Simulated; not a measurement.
# BH3S (triplet): one geometry, many settings at distance B1–H4 along a hydrogen transfer = 1.870 Å

Aim: run BH3S (triplet) at one geometry under a spread of methods and options, and see what each costs and gives.

Program: an electronic-structure code, Gaussian basis. Level of theory: the settings change from run to run. These are calculated values, not measurements.

11 further runs of the same task are left out: 5 for a known fault of the program, 2 for a mislabelled method, 4 that didn't finish.

### Step 1. What is computed

The geometry derives from fragments relaxed apart (PBE0/def2-TZVP) and kept rigid, so it is no stationary point. A hydrogen atom is moved between rigid fragments.

5 atoms, charge 0, spin multiplicity 3.

Atoms are counted from 1 here; the program's logs count them from 0.

Bond lengths: B1–H2 1.193 Å, B1–H3 1.193 Å, H4–S5 1.380 Å. Angles: H2–B1–H3 120.0°.

### Step 2. BCCD on ROHF/6-31G

The input, in.yaml:

```yaml
crystal:
  periodic: [false, false, false]
  atoms:
    - {symbol: B, position_ang: [-2.285263, 0.000000, 0.000000]}
    - {symbol: H, position_ang: [-2.881996, 1.033571, 0.000000]}
    - {symbol: H, position_ang: [-2.881996, -1.033571, 0.000000]}
    - {symbol: H, position_ang: [-0.415263, 0.000000, 0.000000]}
    - {symbol: S, position_ang: [0.964737, 0.000000, 0.000000]}
basis:
  gaussian: {orbitals: 6-31G}
magnetization: {spin_polarized: false, initial_magnetization: 2}
correlation: {method: bccd, electrons: all, diis_vectors: 2}
scf: {omitted_lower_state_checks: [cluster_reference]}
```

Run with:

```
> dft run in.yaml --threads 1 --pin off --events-out ev --progress --plain --max-ram 2393MiB
```

Log, cut to the lines that bear on the results:

```text
Functional definition: HF
  name "HF"
  cite "Fock, Z. Phys. 61, 126 (1930) doi:10.1007/BF01340294"
  parent pbe
[...]
362 factors; integrals over basis functions are off by at most 2.7e-4 eV
[...]
mean field -11531.37465056 eV, -423.7702021615 hartree, gradient 6.0e-6 eV, S^2 2.000000; 9 other end points of the search recorded, 0 dependent functions left out
reference -11531.37465056 eV, -423.7702021615 hartree; 13, 11 occupied and 15, 17 virtual orbitals, 362 factors
second order -2.33215596 eV of doubles, -0.04833349 eV of singles
cycle   1  -2.86732531 eV  change   -4.8e-1 eV  update   5.8e-2
[...]
cycle  12  -3.07621893 eV  change    4.5e-6 eV  update   2.1e-5
Total energy: -11534.45086949 eV, -423.8832511222 hartree
Checks for a lower state left out: cluster_reference
```

Wall time 1.2 s (1 thread of Arm Neoverse V1, shared host).

From the report: correlation -3.0762 eV; largest double amplitude 0.05.

### Step 3. CCSD on ROHF/STO-3G

in.yaml: that of step 2 with these lines changed.

```diff
@@ -9,5 +9,5 @@
 basis:
-  gaussian: {orbitals: 6-31G}
+  gaussian: {orbitals: STO-3G}
 magnetization: {spin_polarized: false, initial_magnetization: 2}
-correlation: {method: bccd, electrons: all, diis_vectors: 2}
-scf: {omitted_lower_state_checks: [cluster_reference]}
+correlation: {method: ccsd, electrons: outside_noble_gas, diis_vectors: 12}
+accuracy: high
```

The command is unchanged.

Log, cut to the lines that bear on the results:

```text
Functional definition: HF
  name "HF"
  cite "Fock, Z. Phys. 61, 126 (1930) doi:10.1007/BF01340294"
  parent pbe
[...]
265 factors; integrals over basis functions are off by at most 6.7e-8 eV
[...]
mean field -11404.55190899 eV, -419.1095523725 hartree, gradient 3.4e-8 eV, S^2 2.000000; 9 other end points of the search recorded, 0 dependent functions left out
[...]
determinant -11404.55190899 eV, -419.1095523725 hartree, with singles and doubles -11406.33545123 eV, -419.1750963409 hartree
determinant -11404.54023271 eV, -419.1091232772 hartree, with singles and doubles -11406.32320528 eV, -419.1746463105 hartree
determinant -11402.71983301 eV, -419.0422248222 hartree, with singles and doubles -11404.72252191 eV, -419.1158222817 hartree
determinant -11402.71755982 eV, -419.0421412839 hartree, with singles and doubles -11404.72046906 eV, -419.1157468408 hartree
determinant -11404.55190899 eV, -419.1095523725 hartree, with singles and doubles -11406.33531214 eV, -419.1750912293 hartree
determinant -11404.54023271 eV, -419.1091232772 hartree, with singles and doubles -11406.32311330 eV, -419.1746429303 hartree
6 core orbitals not correlated: weight in the atoms' cores, before any rotation towards them, 1.000 or more for the frozen orbitals, at most 0.000 for the correlated occupied ones
reference -11404.55190899 eV, -419.1095523725 hartree; 7, 5 occupied and 4, 6 virtual orbitals, 265 factors
second order -1.11925592 eV of doubles, -0.04559104 eV of singles
cycle   1  -1.78340649 eV  change   -3.3e-6 eV  update   1.8e-6
[...]
cycle  13  -1.78340946 eV  change  -2.1e-10 eV  update  7.5e-10
Total energy: -11406.33531845 eV, -419.1750914612 hartree
```

It took 0.6 s on 1 thread of Arm Neoverse V1, shared host.

From the report: correlation -1.7834 eV; T1 0.017; largest double amplitude 0.08.

### Step 4. CCSD(T) on UHF/6-31G

in.yaml: that of step 3 with these lines changed.

```diff
@@ -9,5 +9,5 @@
 basis:
-  gaussian: {orbitals: STO-3G}
-magnetization: {spin_polarized: false, initial_magnetization: 2}
-correlation: {method: ccsd, electrons: outside_noble_gas, diis_vectors: 12}
-accuracy: high
+  gaussian: {orbitals: 6-31G}
+magnetization: {spin_polarized: true, initial_magnetization: 2}
+hamiltonian: {pseudopotentials: {relativity: none}}
+correlation: {method: ccsd_t, electrons: outside_noble_gas}
```

Same command.

Log, cut to the lines that bear on the results:

```text
Functional definition: HF
  name "HF"
  cite "Fock, Z. Phys. 61, 126 (1930) doi:10.1007/BF01340294"
  parent pbe
[...]
362 factors; integrals over basis functions are off by at most 2.7e-4 eV
[...]
mean field -11531.48672556 eV, -423.7743208418 hartree, gradient 2.6e-6 eV, S^2 2.020018; 10 other end points of the search recorded, 0 dependent functions left out
determinant -11531.48672556 eV, -423.7743208418 hartree, with singles and doubles -11534.35225136 eV, -423.8796269726 hartree
determinant -11531.46809890 eV, -423.7736363249 hartree, with singles and doubles -11534.33222541 eV, -423.8788910326 hartree
determinant -11529.85984696 eV, -423.7145341561 hartree, with singles and doubles -11532.93427790 eV, -423.8275174091 hartree
determinant -11529.85324714 eV, -423.7142916171 hartree, with singles and doubles -11532.92619459 eV, -423.8272203529 hartree
determinant -11528.12001370 eV, -423.6505964631 hartree, with singles and doubles -11531.00489016 eV, -423.7566137177 hartree
determinant -11531.48672556 eV, -423.7743208418 hartree, with singles and doubles -11534.35221362 eV, -423.8796255857 hartree
determinant -11531.46809890 eV, -423.7736363249 hartree, with singles and doubles -11534.33216054 eV, -423.8788886485 hartree
6 core orbitals not correlated: weight in the atoms' cores, before any rotation towards them, 1.000 or more for the frozen orbitals, at most 0.000 for the correlated occupied ones
reference -11531.48672556 eV, -423.7743208418 hartree; 7, 5 occupied and 15, 17 virtual orbitals, 362 factors
second order -2.16952816 eV of doubles, -0.00000000 eV of singles
cycle   1  -2.86548823 eV  change   -1.7e-7 eV  update   2.0e-6
perturbative correction -0.03638389 eV, -0.0013370832 hartree
Total energy: -11534.38859768 eV, -423.8809626752 hartree
```

Wall time 1.6 s (1 thread of Arm Neoverse V1, shared host).

From the report: ⟨S²⟩ of the determinant 2.020 (pure triplet: 2.00); correlation -2.9019 eV; T1 0.010; largest double amplitude 0.06.

### Step 5. HF/6-31G*

in.yaml: that of step 4 with these lines changed.

```diff
@@ -9,5 +9,5 @@
 basis:
-  gaussian: {orbitals: 6-31G}
-magnetization: {spin_polarized: true, initial_magnetization: 2}
-hamiltonian: {pseudopotentials: {relativity: none}}
-correlation: {method: ccsd_t, electrons: outside_noble_gas}
+  gaussian: {orbitals: "6-31G*", fitting: {mean_field: def2-universal-jkfit}}
+magnetization: {spin_polarized: false, initial_magnetization: 2}
+hamiltonian: {xc: hf}
+output: {forces: true, orbitals: {seedname: orbitals}}
```

The command is unchanged.

Log, cut to the lines that bear on the results:

```text
Functional definition: HF
  name "HF"
  cite "Fock, Z. Phys. 61, 126 (1930) doi:10.1007/BF01340294"
  parent pbe
[...]
257 factors; integrals over basis functions are off by at most 9.2e-2 eV
[...]
mean field -11532.13027760 eV, -423.7979709430 hartree, gradient 5.3e-6 eV, S^2 2.000000; 4 other end points of the search recorded, 0 dependent functions left out
[...]
reference -11532.13027760 eV, -423.7979709430 hartree; 13, 11 occupied and 27, 29 virtual orbitals, 257 factors
Total energy: -11532.13027760 eV, -423.7979709430 hartree
Atom 0 at    -2.285263     0.000000     0.000000 Å, force    -1.502285    -0.000000    -0.000000 eV/Å
Atom 1 at    -2.881996     1.033571     0.000000 Å, force     0.402755     0.015694     0.000000 eV/Å
Atom 2 at    -2.881996    -1.033571     0.000000 Å, force     0.402755    -0.015694     0.000000 eV/Å
Atom 3 at    -0.415263     0.000000     0.000000 Å, force     0.643113     0.000000     0.000000 eV/Å
Atom 4 at     0.964737     0.000000     0.000000 Å, force     0.053660    -0.000000    -0.000000 eV/Å
Dipole moment:    -0.435665     0.000000    -0.000000 e Å
```

Run time: 0.51 s. Hardware: 1 thread of Arm Neoverse V1, shared host.

### Step 6. MP2 on UHF/cc-pVDZ

in.yaml: that of step 5 with these lines changed.

```diff
@@ -9,5 +9,4 @@
 basis:
-  gaussian: {orbitals: "6-31G*", fitting: {mean_field: def2-universal-jkfit}}
-magnetization: {spin_polarized: false, initial_magnetization: 2}
-hamiltonian: {xc: hf}
-output: {forces: true, orbitals: {seedname: orbitals}}
+  gaussian: {orbitals: cc-pVDZ}
+magnetization: {spin_polarized: true, initial_magnetization: 2}
+correlation: {method: mp2, electrons: outside_noble_gas}
```

Same command.

Log, cut to the lines that bear on the results:

```text
Functional definition: HF
  name "HF"
  cite "Fock, Z. Phys. 61, 126 (1930) doi:10.1007/BF01340294"
  parent pbe
[...]
457 factors; integrals over basis functions are off by at most 1.8e-3 eV
[...]
mean field -11533.03730585 eV, -423.8313036167 hartree, gradient 1.8e-6 eV, S^2 2.020668; 6 other end points of the search recorded, 0 dependent functions left out
6 core orbitals not correlated: weight in the atoms' cores, before any rotation towards them, 1.000 or more for the frozen orbitals, at most 0.000 for the correlated occupied ones
reference -11533.03730585 eV, -423.8313036167 hartree; 7, 5 occupied and 34, 36 virtual orbitals, 457 factors
second order -5.05992426 eV of doubles, -0.00000000 eV of singles
Total energy: -11538.09723011 eV, -424.0172524034 hartree
```

Wall time 1.2 s (1 thread of Arm Neoverse V1, shared host).

From the report: ⟨S²⟩ of the determinant 2.021 (pure triplet: 2.00).

### Step 7. CASSCF(4,5)/STO-3G

in.yaml: that of step 6 with these lines changed.

```diff
@@ -9,4 +9,5 @@
 basis:
-  gaussian: {orbitals: cc-pVDZ}
-magnetization: {spin_polarized: true, initial_magnetization: 2}
-correlation: {method: mp2, electrons: outside_noble_gas}
+  gaussian: {orbitals: STO-3G, point_charges: [{charge: -1.00, position_ang: [3.660, 0.174, 0.247]}]}
+magnetization: {spin_polarized: false, initial_magnetization: 2}
+correlation: {active_space: {window: {electrons: 4, orbitals: 5}}}
+accuracy: high
```

The command is unchanged.

Log:

```text
Functional definition: HF
  name "HF"
  cite "Fock, Z. Phys. 61, 126 (1930) doi:10.1007/BF01340294"
  parent pbe
  exchange = exact_x
  correlation = 0
265 factors; integrals over basis functions are off by at most 5.7e-8 eV
mean field evaluation 1: about -11403.2329 eV, gradient 1.1e1 eV
mean field evaluation 2: about -11403.2613 eV, gradient 1.1e1 eV
mean field evaluation 4: about -11404.4455 eV, gradient 1.0e0 eV
mean field evaluation 8: about -11404.4569 eV, gradient 2.3e-3 eV
mean field evaluation 16: about -11404.4509 eV, gradient 5.5e-2 eV
mean field evaluation 32: about -11404.4559 eV, gradient 3.4e-1 eV
mean field evaluation 64: about -11404.4559 eV, gradient 6.6e-3 eV
mean field -11404.45691468 eV, -419.1060613960 hartree, gradient 7.7e-9 eV, S^2 2.000000; 8 other end points of the search recorded, 0 dependent functions left out
reference -11404.45691468 eV, -419.1060613960 hartree; 13, 11 occupied and 4, 6 virtual orbitals, 265 factors
state -11405.16001256 eV, -419.1318997664 hartree
Total energy: -11405.16001256 eV, -419.1318997664 hartree
```

Wall time 0.63 s (1 thread of Arm Neoverse V1, shared host).

From the report: 100 determinants; active occupations 1.96, 1.00, 1.00, 0.04, 0.00.

### Step 8. CCSD on UHF/cc-pVDZ

The input, in.yaml:

```yaml
crystal:
  periodic: [false, false, false]
  atoms:
    - {symbol: B, position_ang: [-2.285263, 0.000000, 0.000000]}
    - {symbol: H, position_ang: [-2.881996, 1.033571, 0.000000]}
    - {symbol: H, position_ang: [-2.881996, -1.033571, 0.000000]}
    - {symbol: H, position_ang: [-0.415263, 0.000000, 0.000000]}
    - {symbol: S, position_ang: [0.964737, 0.000000, 0.000000]}
basis:
  gaussian: {orbitals: cc-pVDZ}
magnetization: {spin_polarized: true, initial_magnetization: 2}
correlation: {method: ccsd, electrons: all}
```

Launched as before.

Log, cut to the lines that bear on the results:

```text
Functional definition: HF
  name "HF"
  cite "Fock, Z. Phys. 61, 126 (1930) doi:10.1007/BF01340294"
  parent pbe
[...]
457 factors; integrals over basis functions are off by at most 1.8e-3 eV
[...]
mean field -11533.03730585 eV, -423.8313036167 hartree, gradient 1.8e-6 eV, S^2 2.020668; 10 other end points of the search recorded, 0 dependent functions left out
determinant -11533.03730585 eV, -423.8313036167 hartree, with singles and doubles -11539.41125680 eV, -424.0655419937 hartree
determinant -11533.01978874 eV, -423.8306598745 hartree, with singles and doubles -11539.39455919 eV, -424.0649283677 hartree
determinant -11531.43731441 eV, -423.7725050156 hartree, with singles and doubles -11537.95212625 eV, -424.0119199347 hartree
determinant -11531.42590331 eV, -423.7720856654 hartree, with singles and doubles -11537.94029829 eV, -424.0114852654 hartree
determinant -11529.69606330 eV, -423.7085152176 hartree, with singles and doubles -11536.32955689 eV, -423.9522916106 hartree
determinant -11533.03730585 eV, -423.8313036167 hartree, with singles and doubles -11539.41136308 eV, -424.0655458993 hartree
determinant -11533.01978874 eV, -423.8306598745 hartree, with singles and doubles -11539.39459696 eV, -424.0649297559 hartree
reference -11533.03730585 eV, -423.8313036167 hartree; 13, 11 occupied and 34, 36 virtual orbitals, 457 factors
second order -5.28254090 eV of doubles, -0.00000000 eV of singles
cycle   1  -6.37405618 eV  change    1.0e-6 eV  update   1.9e-6
Total energy: -11539.41136204 eV, -424.0655458609 hartree
```

It took 17 s on 1 thread of Arm Neoverse V1, shared host.

From the report: ⟨S²⟩ of the determinant 2.021 (pure triplet: 2.00); correlation -6.3741 eV; T1 0.009; largest double amplitude 0.05.

### Step 9. CCSD on ROHF/cc-pVDZ

in.yaml: that of step 8 with these lines changed.

```diff
@@ -9,4 +9,7 @@
 basis:
-  gaussian: {orbitals: cc-pVDZ}
-magnetization: {spin_polarized: true, initial_magnetization: 2}
-correlation: {method: ccsd, electrons: all}
+  gaussian: {orbitals: cc-pVDZ, point_charges: [{charge: -0.50, position_ang: [5.286, -0.050, -0.314]}]}
+magnetization: {spin_polarized: false, initial_magnetization: 2}
+correlation: {method: ccsd, electrons: valence}
+accuracy: high
+scf: {lower_state_search: off}
+output: {forces: true}
```

Launched as before.

Log, cut to the lines that bear on the results:

```text
Functional definition: HF
  name "HF"
  cite "Fock, Z. Phys. 61, 126 (1930) doi:10.1007/BF01340294"
  parent pbe
[...]
975 factors; integrals over basis functions are off by at most 3.7e-9 eV
[...]
mean field -11532.76525411 eV, -423.8213058996 hartree, gradient 3.9e-8 eV, S^2 2.000000; 0 other end points of the search recorded, 0 dependent functions left out
6 core orbitals not correlated: weight in the atoms' cores, before any rotation towards them, 1.000 or more for the frozen orbitals, at most 0.000 for the correlated occupied ones
reference -11532.76525411 eV, -423.8213058996 hartree; 7, 5 occupied and 34, 36 virtual orbitals, 975 factors
second order -5.15677575 eV of doubles, -0.11467611 eV of singles
cycle   1  -6.08834074 eV  change   -8.1e-1 eV  update   6.3e-2
[...]
cycle  35  -6.37836558 eV  change  -3.8e-10 eV  update   1.2e-9
[...]
Total energy: -11539.14361969 eV, -424.0557065112 hartree
Atom 0 at    -2.285263     0.000000     0.000000 Å, force    -0.337289    -0.000347     0.000241 eV/Å
Atom 1 at    -2.881996     1.033571     0.000000 Å, force     0.081847     0.517103    -0.000307 eV/Å
Atom 2 at    -2.881996    -1.033571     0.000000 Å, force     0.082008    -0.516847    -0.000426 eV/Å
Atom 3 at    -0.415263     0.000000     0.000000 Å, force    -0.638488    -0.000276     0.006088 eV/Å
Atom 4 at     0.964737     0.000000     0.000000 Å, force     0.800558     0.000657    -0.006245 eV/Å
Dipole moment:    -0.235412    -0.000535    -0.002868 e Å
Checks for a lower state left out: starts, cluster_reference, orbital_swaps, neighbouring_geometries, increment
```

It took 14 s on 1 thread of Arm Neoverse V1, shared host.

From the report: correlation -6.3784 eV; T1 0.020; largest double amplitude 0.05.

### Step 10. All runs side by side

Where basis and cores are those of an earlier UCCSDT(Q)/cc-pVDZ run (-11539.3565 eV), and the state is the same kind, the miss against it is given.

```tsv
level	correlated	functions	energy (eV)	from UCCSDT(Q) (meV)	time
BCCD on ROHF/6-31G	all	28	-11534.4509		1.2 s
CCSD on ROHF/STO-3G	outside noble gas	17	-11406.3353		0.6 s
CCSD(T) on UHF/6-31G	outside noble gas	28	-11534.3886		1.6 s
HF/6-31G*		40	-11532.1303		0.51 s
MP2 on UHF/cc-pVDZ	outside noble gas	47	-11538.0972	1259.2	1.2 s
CASSCF(4,5)/STO-3G (beside a point charge)		17	-11405.1600		0.63 s
CCSD on UHF/cc-pVDZ	all	47	-11539.4114		17 s
CCSD on ROHF/cc-pVDZ (beside a point charge)	valence	47	-11539.1436		14 s
```

### Step 11. What came out

| quantity | value |
| --- | --- |
| runs | 8 |
| quickest | HF/6-31G*, 0.51 s |
| slowest | CCSD on UHF/cc-pVDZ, 17 s |

What this shows: Total energies in different bases, with other cores or another treatment of relativity can't be set against each other. CCSD on UHF/cc-pVDZ took 33 times as long as HF/6-31G*; the jobs differ in more than the method.
